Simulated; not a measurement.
# CH₂Cl₂: one molecule under many settings, part 2 of 2

Gaussian basis; the settings change from run to run. The steps go on from the part before.

## (7) r2SCAN50/6-31++G**

Set apart from the defaults: D3(BJ) dispersion.

in.yaml

```yaml
crystal:
  periodic: [false, false, false]
  atoms:
    - {symbol: Cl, position_ang: [1.640767, -0.353165, 0.256772]}
    - {symbol: C, position_ang: [-0.091128, -0.097422, 0.054602]}
    - {symbol: Cl, position_ang: [-0.464345, 1.269886, -0.992734]}
    - {symbol: H, position_ang: [-0.515057, -0.991443, -0.392473]}
    - {symbol: H, position_ang: [-0.520438, 0.098543, 1.032434]}
basis:
  gaussian: {orbitals: "6-31++G**"}
hamiltonian: {xc: {name: r2SCAN50}, dispersion: d3bj}
output: {forces: true}
```

Command:

```console
dft run in.yaml --threads 4 --pin off --events-out ev --progress --plain --max-ram 10444MiB
```

Standard output:

```text
Warning: the engine holds no damping parameters fitted to this dispersion correction and functional, so the run takes those fitted to r2scan50 beside the three-body term, which d3bj leaves out (hamiltonian.dispersion, under Limitations)
Functional definition: r2SCAN50
  name "r2SCAN50"
  cite "Bursch, Neugebauer, Ehlert & Grimme, J. Chem. Phys. 156, 134105 (2022) doi:10.1063/5.0086040"
  cite "Furness, Kaplan, Ning, Perdew & Sun, J. Phys. Chem. Lett. 11, 8208 (2020) doi:10.1021/acs.jpclett.0c02405"
  cite "Furness, Kaplan, Ning, Perdew & Sun, J. Phys. Chem. Lett. 11, 9248 (2020) doi:10.1021/acs.jpclett.0c03077"
  parent r2scan
  parameter a = 0.5
  parameter k0 = 0.174
  parameter k1 = 0.065
  parameter a1 = 4.9479
  exchange = (1 - a)*r2scan_x(k0 = k0, k1 = k1, a1 = a1) + a*exact_x
  correlation = r2scan_c
679 factors; integrals over basis functions are off by at most 5.0e-4 eV
mean field evaluation 1: about -26110.4773 eV, gradient 1.5e1 eV
mean field evaluation 2: about -26110.7567 eV, gradient 1.1e1 eV
mean field evaluation 4: about -26111.0216 eV, gradient 3.0e-1 eV
mean field evaluation 8: about -26111.1643 eV, gradient 2.3e-2 eV
mean field evaluation 16: about -26111.1643 eV, gradient 4.2e-5 eV
mean field -26111.16427583 eV, -959.5675883539 hartree, gradient 4.2e-5 eV, S^2 0.000000; 0 other end points of the search recorded, 0 dependent functions left out
the calculation of the forces begins
reference -26111.16428798 eV, -959.5675888005 hartree; 21, 21 occupied and 56, 56 virtual orbitals, 679 factors
Total energy: -26111.19684562 eV, -959.5687852718 hartree
Atom 0 at     1.640767    -0.353165     0.256772 Å, force    -0.171988     0.024867    -0.019672 eV/Å
Atom 1 at    -0.091128    -0.097422     0.054602 Å, force    -0.059963    -0.049057     0.037300 eV/Å
Atom 2 at    -0.464345     1.269886    -0.992734 Å, force     0.036396    -0.135798     0.104017 eV/Å
Atom 3 at    -0.515057    -0.991443    -0.392473 Å, force     0.097102     0.216865     0.118105 eV/Å
Atom 4 at    -0.520438     0.098543     1.032434 Å, force     0.098453    -0.056877    -0.239750 eV/Å
Dipole moment:    -0.280721    -0.229664     0.174622 e Å
```

Wall time 2.4 s (4 threads of Arm Neoverse N1, shared host).

Largest force 0.265 eV/Å, dipole 1.93 D.

## (8) B3LYP5/6-31G

Set apart from the defaults: relativity set to none, high accuracy.

Changes to in.yaml since step 7:

```diff
@@ -9,4 +9,5 @@
 basis:
-  gaussian: {orbitals: "6-31++G**"}
-hamiltonian: {xc: {name: r2SCAN50}, dispersion: d3bj}
+  gaussian: {orbitals: 6-31G}
+hamiltonian: {xc: {name: B3LYP5}, pseudopotentials: {relativity: none}}
+accuracy: high
 output: {forces: true}
```

Same command.

Standard output:

```text
Functional definition: B3LYP5
  name "B3LYP5"
  cite "Stephens, Devlin, Chabalowski & Frisch, J. Phys. Chem. 98, 11623 (1994) doi:10.1021/j100096a001"
  cite "Becke, Phys. Rev. A 38, 3098 (1988) doi:10.1103/PhysRevA.38.3098"
  cite "Lee, Yang & Parr, Phys. Rev. B 37, 785 (1988) doi:10.1103/PhysRevB.37.785"
  cite "Vosko, Wilk & Nusair, Can. J. Phys. 58, 1200 (1980) doi:10.1139/p80-159"
  parameter a0 = 0.2
  parameter ax = 0.72
  parameter ac = 0.81
  exchange = (1 - a0 - ax)*slater_x + ax*b88_x + a0*exact_x
  correlation = (1 - ac)*vwn5_c + ac*lyp_c
898 factors; integrals over basis functions are off by at most 3.4e-9 eV
mean field evaluation 1: about -26108.2380 eV, gradient 1.3e1 eV
mean field evaluation 2: about -26108.3307 eV, gradient 1.2e1 eV
mean field evaluation 4: about -26108.7133 eV, gradient 4.9e-1 eV
mean field evaluation 8: about -26108.8024 eV, gradient 9.0e-3 eV
mean field evaluation 16: about -26108.8024 eV, gradient 4.8e-7 eV
mean field -26108.80238316 eV, -959.4807903994 hartree, gradient 3.0e-8 eV, S^2 0.000000; 0 other end points of the search recorded, 0 dependent functions left out
the calculation of the forces begins
reference -26108.80241474 eV, -959.4807915597 hartree; 21, 21 occupied and 18, 18 virtual orbitals, 898 factors
Total energy: -26108.80241474 eV, -959.4807915597 hartree
Atom 0 at     1.640767    -0.353165     0.256772 Å, force     2.150632    -0.414652     0.325310 eV/Å
Atom 1 at    -0.091128    -0.097422     0.054602 Å, force    -1.425134    -1.165936     0.886505 eV/Å
Atom 2 at    -0.464345     1.269886    -0.992734 Å, force    -0.585630     1.695018    -1.298820 eV/Å
Atom 3 at    -0.515057    -0.991443    -0.392473 Å, force    -0.070049    -0.033873     0.074017 eV/Å
Atom 4 at    -0.520438     0.098543     1.032434 Å, force    -0.069819    -0.080557     0.012988 eV/Å
Dipole moment:    -0.299245    -0.244819     0.186145 e Å
```

Run time: 1.7 s. Hardware: 4 threads of Arm Neoverse N1, shared host.

Largest force 2.214 eV/Å, dipole 2.06 D.

## (9) wB97M-V/cc-pVDZ

Set apart from the defaults: multiplicity 3, relativity set to scalar.

Changes to in.yaml since step 8:

```diff
@@ -9,5 +9,5 @@
 basis:
-  gaussian: {orbitals: 6-31G}
-hamiltonian: {xc: {name: B3LYP5}, pseudopotentials: {relativity: none}}
-accuracy: high
+  gaussian: {orbitals: cc-pVDZ}
+magnetization: {spin_polarized: true, initial_magnetization: 2}
+hamiltonian: {xc: {name: wB97M-V}, pseudopotentials: {relativity: scalar}}
 output: {forces: true}
```

Same command.

Standard output:

```text
Functional definition: wB97M-V
  name "wB97M-V"
  cite "Mardirossian & Head-Gordon, J. Chem. Phys. 144, 214110 (2016) doi:10.1063/1.4952647"
  cite "Becke, J. Chem. Phys. 107, 8554 (1997) doi:10.1063/1.475007"
  cite "Vydrov & Van Voorhis, J. Chem. Phys. 133, 244103 (2010) doi:10.1063/1.3521275"
  # Of w^i u^j: cxij and so on, Table III.
  parameter omega = 0.3/bohr
  parameter cx = 0.15
  parameter cx01 = 1.007
  parameter cx10 = 0.259
  parameter css00 = 0.443
  parameter css04 = -1.437
  parameter css10 = -4.535
  parameter css20 = -3.390
  parameter css43 = 4.278
  parameter cos00 = 1.000
  parameter cos10 = 1.358
  parameter cos20 = 2.924
  parameter cos21 = -8.812
  parameter cos60 = -1.390
  parameter cos61 = 9.142
  parameter b = 6.0
  parameter c = 0.01
  gx(w, u) = 1 - cx + cx01*u + cx10*w
  gss(w, u) = css00 + css04*u^4 + css10*w + css20*w^2 + css43*w^4*u^3
  gos(w, u) = cos00 + cos10*w + (cos20 + cos21*u)*w^2 + (cos60 + cos61*u)*w^6
  exchange = spin_sum(e_x_unif_sr(omega)*gx(b97_w, b97_u_x)) + cx*exact_x_sr(omega) + exact_x_lr(omega)
  correlation = spin_sum(e_c_pw_mod_same_spin*gss(b97_w, b97_u_same))
      + integral(e_c_pw_mod_opposite_spin*gos(b97_w_opposite, b97_u_opposite)) + vv10(b, c)
607 factors; integrals over basis functions are off by at most 1.0e-3 eV
159 factors; integrals over basis functions are off by at most 5.8e-6 eV
mean field evaluation 1: about -26173.4676 eV, gradient 8.5e0 eV
mean field evaluation 2: about -26173.7806 eV, gradient 4.6e0 eV
mean field evaluation 4: about -26173.8902 eV, gradient 3.2e-1 eV
mean field evaluation 8: about -26174.0014 eV, gradient 6.8e-2 eV
mean field evaluation 16: about -26174.0017 eV, gradient 1.7e-3 eV
mean field evaluation 32: about -26174.1154 eV, gradient 1.9e-2 eV
mean field -26174.11541747 eV, -961.8810001395 hartree, gradient 3.8e-6 eV, S^2 2.002929; 6 other end points of the search recorded, 0 dependent functions left out
the calculation of the forces begins
reference -26174.11544463 eV, -961.8810011375 hartree; 22, 20 occupied and 38, 40 virtual orbitals, 607 factors
WARN: the results are in doubt because the forces break the atoms' symmetry
Total energy: -26174.11544463 eV, -961.8810011375 hartree
Relativity: scalar
Atom 0 at     1.640767    -0.353165     0.256772 Å, force     8.358619    -1.833070     1.433774 eV/Å
Atom 1 at    -0.091128    -0.097422     0.054602 Å, force    -6.477828     1.995736    -1.551103 eV/Å
Atom 2 at    -0.464345     1.269886    -0.992734 Å, force    -0.916243     0.964394    -0.741176 eV/Å
Atom 3 at    -0.515057    -0.991443    -0.392473 Å, force    -0.480512    -0.920439    -0.037324 eV/Å
Atom 4 at    -0.520438     0.098543     1.032434 Å, force    -0.484036    -0.206621     0.895829 eV/Å
Dipole moment:     0.036316    -0.299041     0.228889 e Å
In doubt: the forces break the atoms' symmetry
```

Run time: 19 s. Hardware: 4 threads of Arm Neoverse N1, shared host; peak memory 0.27 GiB.

Largest force 8.677 eV/Å, dipole 1.82 D, ⟨S²⟩ 2.003. The log holds a warning on this run.

## (10) wB97X-V/cc-pVDZ

Set apart from the defaults: unrestricted orbitals, the search for lower states set to off.

Changes to in.yaml since step 9:

```diff
@@ -10,4 +10,4 @@
   gaussian: {orbitals: cc-pVDZ}
-magnetization: {spin_polarized: true, initial_magnetization: 2}
-hamiltonian: {xc: {name: wB97M-V}, pseudopotentials: {relativity: scalar}}
-output: {forces: true}
+magnetization: {spin_polarized: true, initial_magnetization: 0}
+hamiltonian: {xc: {name: wB97X-V}}
+scf: {lower_state_search: off}
```

Same command.

Standard output:

```text
Functional definition: wB97X-V
  name "wB97X-V"
  cite "Mardirossian & Head-Gordon, Phys. Chem. Chem. Phys. 16, 9904 (2014) doi:10.1039/C3CP54374A"
  cite "Becke, J. Chem. Phys. 107, 8554 (1997) doi:10.1063/1.475007"
  cite "Vydrov & Van Voorhis, J. Chem. Phys. 133, 244103 (2010) doi:10.1063/1.3521275"
  parameter omega = 0.3/bohr
  parameter cx = 0.167
  parameter cx1 = 0.603
  parameter cx2 = 1.194
  parameter css0 = 0.556
  parameter css1 = -0.257
  parameter cos0 = 1.219
  parameter cos1 = -1.850
  parameter b = 6.0
  parameter c = 0.01
  exchange = spin_sum(e_x_unif_sr(omega)*poly(b97_u_x, 1 - cx, cx1, cx2)) + cx*exact_x_sr(omega) + exact_x_lr(omega)
  correlation = spin_sum(e_c_pw_same_spin*poly(b97_u_same, css0, css1))
      + integral(e_c_pw_opposite_spin*poly(b97_u_opposite, cos0, cos1)) + vv10(b, c)
these checks for a lower state are left out or cut short: stability, starts, cluster_reference, orbital_swaps, neighbouring_geometries, increment
609 factors; integrals over basis functions are off by at most 1.0e-3 eV
159 factors; integrals over basis functions are off by at most 5.8e-6 eV
mean field evaluation 1: about -26110.5550 eV, gradient 8.2e0 eV
mean field evaluation 2: about -26110.8164 eV, gradient 5.1e0 eV
mean field evaluation 4: about -26110.9353 eV, gradient 2.4e-1 eV
mean field evaluation 8: about -26111.0363 eV, gradient 3.7e-3 eV
mean field evaluation 16: about -26111.0363 eV, gradient 8.4e-6 eV
mean field -26111.03626899 eV, -959.5628841893 hartree, gradient 8.4e-6 eV, S^2 0.000000; 0 other end points of the search recorded, 0 dependent functions left out
reference -26111.03626788 eV, -959.5628841484 hartree; 21, 21 occupied and 39, 39 virtual orbitals, 609 factors
Total energy: -26111.03626788 eV, -959.5628841484 hartree
Checks for a lower state left out: stability, starts, cluster_reference, orbital_swaps, neighbouring_geometries, increment
```

Wall time 2.2 s (4 threads of Arm Neoverse N1, shared host).

⟨S²⟩ 0.000.

## (11) The runs in one table

| level | charge | multiplicity | geometry | functions | energy (eV) | time |
| --- | --- | --- | --- | --- | --- | --- |
| SPW92/cc-pVTZ | 0 | 1 | relaxed | 126 | -26025.344 | 1.1 s |
| wB97X/cc-pVDZ | 0 | 1 | shaken | 60 | -26114.516 | 1.7 s |
| HSE06/def2-SVP | 0 | 1 | relaxed | 60 | -26096.008 | 1.9 s |
| HSE06/ANO-RCC-VTZP | 0 | 1 | relaxed | 126 | -26184.268 | 4.4 s |
| HSE06/6-31G | 0 | 1 | shaken, point charge | 39 | -26101.764 | 1.1 s |
| r2SCAN50/6-31++G** | 0 | 1 | relaxed | 77 | -26111.197 | 2.4 s |
| B3LYP5/6-31G | 0 | 1 | relaxed | 39 | -26108.802 | 1.7 s |
| wB97M-V/cc-pVDZ | 0 | 3 | relaxed | 60 | -26174.115 | 19 s |
| wB97X-V/cc-pVDZ | 0 | 1 | relaxed | 60 | -26111.036 | 2.2 s |

## (12) What came out

The summary covers parts 1 to 2.

| quantity | value |
| --- | --- |
| runs | 9 |
| quickest | HSE06/6-31G, 1.1 s |
| slowest | wB97M-V/cc-pVDZ, 19 s |
| spread of total energies, same state and geometry | 158.9 eV |
| dipole, same state and geometry | 1.62 to 2.06 D |

What this shows: Run time spans a factor of 18, from HSE06/6-31G to wB97M-V/cc-pVDZ. The jobs differ in tasks and options as well as level. The totals spread over 159 eV; they can't be compared across methods or bases. Some of these runs are scalar-relativistic and others not, which shifts the totals of all-electron atoms past neon by eV; core potentials, where a basis has them, take the core out of the total altogether. At the PBE0-D4/def2-TZVP geometry and in the same state, runs without warnings or point charges leave forces up to 2.21 eV/Å (B3LYP5/6-31G), against 3.2 eV/Å where the atoms were moved. At that geometry and state the dipole changes by 27 % between the lowest and highest value.
